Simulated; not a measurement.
# Al₂P+ (triplet): wave-function methods side by side, cc-pVDZ, part 2 of 2

Gaussian basis; cc-pVDZ, core rule «outside noble gas», up to 15 orbitals frozen.

## Step 7: CCSDT(Q) on ROHF

in.yaml reads:

```yaml
crystal:
  periodic: [false, false, false]
  atoms:
    - {symbol: Al, position_ang: [0.000000, 0.000000, 2.199700]}
    - {symbol: P, position_ang: [0.000000, 0.000000, 0.000000]}
    - {symbol: Al, position_ang: [0.000000, 0.000000, -2.199700]}
basis:
  gaussian: {orbitals: cc-pVDZ}
total_charge: 1
magnetization: {spin_polarized: false, initial_magnetization: 2}
correlation: {method: ccsdt_q, electrons: outside_noble_gas}
```

Launch:

```
> dft run in.yaml --threads 1 --pin off --events-out ev --progress --plain --max-ram 2393MiB
```

Output (excerpt; [...] marks lines left out):

```text
Functional definition: HF
  name "HF"
  cite "Fock, Z. Phys. 61, 126 (1930) doi:10.1007/BF01340294"
  parent pbe
[...]
1005 factors; integrals over basis functions are off by at most 1.4e-7 eV
[...]
mean field -22429.81281923 eV, -824.2804176336 hartree, gradient 4.2e-6 eV, S^2 2.000000; 20 other end points of the search recorded, 0 dependent functions left out
[...]
determinant -22429.81281923 eV, -824.2804176336 hartree, with singles and doubles -22435.53804533 eV, -824.4908158119 hartree
determinant -22429.76764856 eV, -824.2787576422 hartree, with singles and doubles -22435.57045250 eV, -824.4920067534 hartree
determinant -22429.45113974 eV, -824.2671261574 hartree, with singles and doubles -22434.79320985 eV, -824.4634436132 hartree
determinant -22429.26102828 eV, -824.2601396900 hartree, with singles and doubles -22434.76260319 eV, -824.4623188388 hartree
[...]
determinant -22426.36484666 eV, -824.1537069787 hartree, with singles and doubles -22432.94854369 eV, -824.3956533819 hartree
determinant -22429.81281923 eV, -824.2804176336 hartree, with singles and doubles -22435.54925792 eV, -824.4912278669 hartree
determinant -22429.76764856 eV, -824.2787576422 hartree, with singles and doubles -22435.57020948 eV, -824.4919978229 hartree
[...]
15 core orbitals not correlated: weight in the atoms' cores, before any rotation towards them, 1.000 or more for the frozen orbitals, at most 0.000 for the correlated occupied ones
reference -22429.76764856 eV, -824.2787576422 hartree; 6, 4 occupied and 33, 35 virtual orbitals, 1005 factors
second order -4.84295001 eV of doubles, -0.13073197 eV of singles
cycle   1  -5.41625542 eV  change   -7.6e-1 eV  update   1.1e-1
[...]
cycle  19  -6.15114324 eV  change   -6.6e-7 eV  update   5.1e-7
perturbative correction -0.02997553 eV, -0.0011015804 hartree
WARN: these amplitudes may be one of several solutions (largest doubles amplitude 0.10, level shift 1.31 eV)
Total energy: -22435.94876734 eV, -824.5059095674 hartree
```

It took 50 s on 1 thread of Arm Neoverse V1, shared host; peak memory 0.44 GiB.

From the report: correlation -6.1811 eV; T1 0.030; largest double amplitude 0.10. The report flags that the cluster equations may have other roots.

## Step 8: CCSDT(Q) on UHF

in.yaml: that of step 7 with these lines changed.

```diff
@@ -9,3 +9,3 @@
 total_charge: 1
-magnetization: {spin_polarized: false, initial_magnetization: 2}
+magnetization: {spin_polarized: true, initial_magnetization: 2}
 correlation: {method: ccsdt_q, electrons: outside_noble_gas}
```

Launched as before.

Output (excerpt; [...] marks lines left out):

```text
Functional definition: HF
  name "HF"
  cite "Fock, Z. Phys. 61, 126 (1930) doi:10.1007/BF01340294"
  parent pbe
[...]
1005 factors; integrals over basis functions are off by at most 1.4e-7 eV
[...]
mean field -22430.04157889 eV, -824.2888243958 hartree, gradient 5.2e-7 eV, S^2 2.066739; 29 other end points of the search recorded, 0 dependent functions left out
determinant -22430.04157889 eV, -824.2888243958 hartree, with singles and doubles -22435.58351663 eV, -824.4924868515 hartree
determinant -22429.50718274 eV, -824.2691856997 hartree, with singles and doubles -22434.79424230 eV, -824.4634815549 hartree
determinant -22429.48795281 eV, -824.2684790128 hartree, with singles and doubles -22434.72937566 eV, -824.4610977499 hartree
determinant -22429.42875202 eV, -824.2663034239 hartree, with singles and doubles -22434.76815699 eV, -824.4625229374 hartree
[...]
determinant -22427.15471021 eV, -824.1827339287 hartree, with singles and doubles -22432.29782668 eV, -824.3717399728 hartree
determinant -22427.04592666 eV, -824.1787362070 hartree, with singles and doubles -22432.19475170 eV, -824.3679520372 hartree
determinant -22426.81391874 eV, -824.1702100731 hartree, with singles and doubles -22432.18903398 eV, -824.3677419149 hartree
15 core orbitals not correlated: weight in the atoms' cores, before any rotation towards them, 1.000 or more for the frozen orbitals, at most 0.000 for the correlated occupied ones
reference -22430.04157889 eV, -824.2888243958 hartree; 6, 4 occupied and 33, 35 virtual orbitals, 1005 factors
second order -4.61172696 eV of doubles, -0.00000000 eV of singles
cycle   1  -5.18272822 eV  change   -5.7e-1 eV  update   1.1e-1
[...]
cycle  18  -5.87878085 eV  change    6.9e-7 eV  update   9.2e-7
perturbative correction -0.03077064 eV, -0.0011308003 hartree
Total energy: -22435.95113038 eV, -824.5059964076 hartree
```

Wall time 61 s (1 thread of Arm Neoverse V1, shared host); peak memory 0.36 GiB.

From the report: ⟨S²⟩ of the determinant 2.067 (pure triplet: 2.00); correlation -5.9096 eV; T1 0.030; largest double amplitude 0.10.

## Step 9: CASSCF and MRCISD+Q, 8 electrons in 11 orbitals

in.yaml: that of step 8 with these lines changed.

```diff
@@ -9,3 +9,3 @@
 total_charge: 1
-magnetization: {spin_polarized: true, initial_magnetization: 2}
-correlation: {method: ccsdt_q, electrons: outside_noble_gas}
+magnetization: {spin_polarized: false, initial_magnetization: 2}
+correlation: {method: fic_mrcisd_q, electrons: outside_noble_gas, active_space: {window: {electrons: 8, orbitals: 11}, shells: [{species: Al, l: s, shell: 3}, {species: Al, l: p, shell: 3}, {species: P, l: p, shell: 3}]}}
```

Same command.

Output (excerpt; [...] marks lines left out):

```text
Functional definition: HF
  name "HF"
  cite "Fock, Z. Phys. 61, 126 (1930) doi:10.1007/BF01340294"
  parent pbe
[...]
1005 factors; integrals over basis functions are off by at most 1.4e-7 eV
[...]
mean field -22429.81281923 eV, -824.2804176336 hartree, gradient 4.2e-6 eV, S^2 2.000000; 18 other end points of the search recorded, 0 dependent functions left out
reference -22429.81281923 eV, -824.2804176336 hartree; 21, 19 occupied and 33, 35 virtual orbitals, 1005 factors
state -22432.16578001 eV, -824.3668873472 hartree
contracted CI cycle   1: correlation 0.00000000 eV, 0.0000000000 hartree, residual 1.23e1 eV
contracted CI cycle   2: correlation -3.29142508 eV, -0.1209576406 hartree, residual 2.50e0 eV
contracted CI cycle   3: correlation -3.42922929 eV, -0.1260218519 hartree, residual 6.17e-1 eV
contracted CI cycle   4: correlation -3.43773586 eV, -0.1263344625 hartree, residual 1.68e-1 eV
contracted CI cycle   5: correlation -3.43834247 eV, -0.1263567550 hartree, residual 4.72e-2 eV
contracted CI cycle   6: correlation -3.43839197 eV, -0.1263585744 hartree, residual 1.34e-2 eV
contracted CI cycle   7: correlation -3.43839572 eV, -0.1263587122 hartree, residual 3.66e-3 eV
contracted CI cycle   8: correlation -3.43839600 eV, -0.1263587224 hartree, residual 9.77e-4 eV
state -22432.16578001 eV, -824.3668873472 hartree; corrected -22435.91607471 eV, -824.5047081356 hartree
Total energy: -22435.91607471 eV, -824.5047081356 hartree
Checks for a lower state left out: starts, orbital_swaps
```

Wall time 28 s (1 thread of Arm Neoverse V1, shared host); peak memory 0.94 GiB.

From the report: 13,592 determinants; active occupations 1.95, 1.94, 1.89, 1.01, 0.99, 0.05, 0.04, 0.04, 0.04, 0.03, 0.02.

## Step 10: CASSCF and NEVPT2, 8 electrons in 11 orbitals

in.yaml reads:

```yaml
crystal:
  periodic: [false, false, false]
  atoms:
    - {symbol: Al, position_ang: [0.000000, 0.000000, 2.199700]}
    - {symbol: P, position_ang: [0.000000, 0.000000, 0.000000]}
    - {symbol: Al, position_ang: [0.000000, 0.000000, -2.199700]}
basis:
  gaussian: {orbitals: cc-pVDZ}
total_charge: 1
magnetization: {spin_polarized: false, initial_magnetization: 2}
correlation: {method: sc_nevpt2, electrons: outside_noble_gas, active_space: {window: {electrons: 8, orbitals: 11}, shells: [{species: Al, l: s, shell: 3}, {species: Al, l: p, shell: 3}, {species: P, l: p, shell: 3}]}}
```

The command is unchanged.

Output (excerpt; [...] marks lines left out):

```text
Functional definition: HF
  name "HF"
  cite "Fock, Z. Phys. 61, 126 (1930) doi:10.1007/BF01340294"
  parent pbe
[...]
1005 factors; integrals over basis functions are off by at most 1.4e-7 eV
[...]
mean field -22429.81281923 eV, -824.2804176336 hartree, gradient 4.2e-6 eV, S^2 2.000000; 18 other end points of the search recorded, 0 dependent functions left out
reference -22429.81281923 eV, -824.2804176336 hartree; 21, 19 occupied and 33, 35 virtual orbitals, 1005 factors
state -22432.16578001 eV, -824.3668873472 hartree
state -22432.16578001 eV, -824.3668873472 hartree; corrected -22435.24556405 eV, -824.4800673231 hartree
Total energy: -22435.24556405 eV, -824.4800673231 hartree
Checks for a lower state left out: starts, orbital_swaps
```

Wall time 21 s (1 thread of Arm Neoverse V1, shared host).

From the report: 13,592 determinants; active occupations 1.95, 1.94, 1.89, 1.01, 0.99, 0.05, 0.04, 0.04, 0.04, 0.03, 0.02.

## Step 11: How many determinants matter

Natural occupations of the CASSCF valence state about the gap (report; correlated orbitals 1 to 10): 1.952, 1.945, 1.888, 1.006, 0.989, 0.053, 0.043, 0.042, 0.037, 0.027. The count of effectively unpaired electrons, Σ n²(2 − n)², is 2.10; a single determinant of this spin has 2.

## Step 12: The ladder

The yardstick is UCCSDT(Q), where the cluster series has nearly closed. Rows without a time are mean-field rows or come out of runs for another level: lower rungs of the coupled-cluster runs, CASSCF and MRCISD of the multireference runs, or the Hartree-Fock search. The times of RCCSD(T), UCCSD(T) include forces.

Differences are taken before rounding.

| method | energy from the lowest ROHF (meV) | from UCCSDT(Q) (meV) | time |
| --- | --- | --- | --- |
| ROHF | 0.0 | +6138.4 |  |
| UHF | -228.8 | +5909.6 |  |
| RMP2 | -4928.5 | +1209.9 |  |
| UMP2 | -4840.5 | +1297.9 |  |
| CISD | -5127.6 | +1010.8 | 6 s |
| RCCSD | -5757.4 | +381.0 |  |
| UCCSD | -5770.5 | +367.9 |  |
| RCCSD(T) | -6060.1 | +78.3 | 19 s |
| UCCSD(T) | -6057.5 | +80.8 | 30 s |
| BCCD(T) | -6059.1 | +79.2 | 17 s |
| RCCSDT | -6106.0 | +32.3 |  |
| UCCSDT | -6107.6 | +30.8 |  |
| RCCSDT(Q) | -6136.0 | +2.4 | 50 s |
| UCCSDT(Q) | -6138.4 | 0 | 61 s |
| CASSCF valence | -2353.0 | +3785.4 |  |
| NEVPT2 valence | -5432.8 | +705.6 | 21 s |
| MRCISD valence | -5791.4 | +347.0 |  |
| MRCISD+Q valence | -6103.3 | +35.1 | 28 s |

Among the levels timed on like hardware and quicker than the yardstick, those that no quicker one beats, quickest first: CISD (6 s, +1010.8 meV); BCCD(T) (17 s, +79.2 meV); RCCSD(T) (19 s, +78.3 meV); MRCISD+Q valence (28 s, +35.1 meV); RCCSDT(Q) (50 s, +2.4 meV).

The ROHF row is the lowest such solution found; the determinant under the restricted MP2 and coupled-cluster rows lies 0.05 eV higher.

The program flags RCCSD(T), BCCD(T), RCCSDT(Q) as in doubt (see the logs), so those rows may rest on another solution.

## Step 13: Outcome

What follows sums up all 2 parts.

| quantity | value |
| --- | --- |
| UCCSDT(Q) from the ROHF energy | -6.1384 eV |
| RMP2 from UCCSDT(Q) | +1209.9 meV |
| UMP2 from UCCSDT(Q) | +1297.9 meV |
| RCCSD from UCCSDT(Q) | +381.0 meV |
| RCCSD(T) from UCCSDT(Q) | +78.3 meV |
| UCCSD(T) from UCCSDT(Q) | +80.8 meV |
| RCCSDT(Q) from UCCSDT(Q) | +2.4 meV |
| NEVPT2 valence from UCCSDT(Q) | +705.6 meV |
| MRCISD+Q valence from UCCSDT(Q) | +35.1 meV |
| levels within 1 kcal/mol (43 meV) | RCCSDT, UCCSDT, RCCSDT(Q), MRCISD+Q valence |
| T1 diagnostic | 0.029 |
| effectively unpaired electrons | 2.10 |

In words: RCCSD(T) lands +78.3 meV from the yardstick (1.3 % of the correlation energy). One determinant dominates. Of the multireference levels listed MRCISD+Q valence comes nearest in total energy (+35.1 meV), which doesn't show that its space is the better one. Coupled cluster took another determinant than the lowest Hartree-Fock one. These misses are within one basis, not against nature; the frozen cores of restricted and unrestricted runs differ, which can shift their rows.

With open shells the CI space here admits some higher excitations, so it is larger than plain CISD.

RCCSDT(Q) reaches 2.4 meV from the reference in 50 s, where UCCSDT(Q) took 61 s; the quickest level in the cost chart, CISD, takes 6 s and misses by 1010.8 meV.
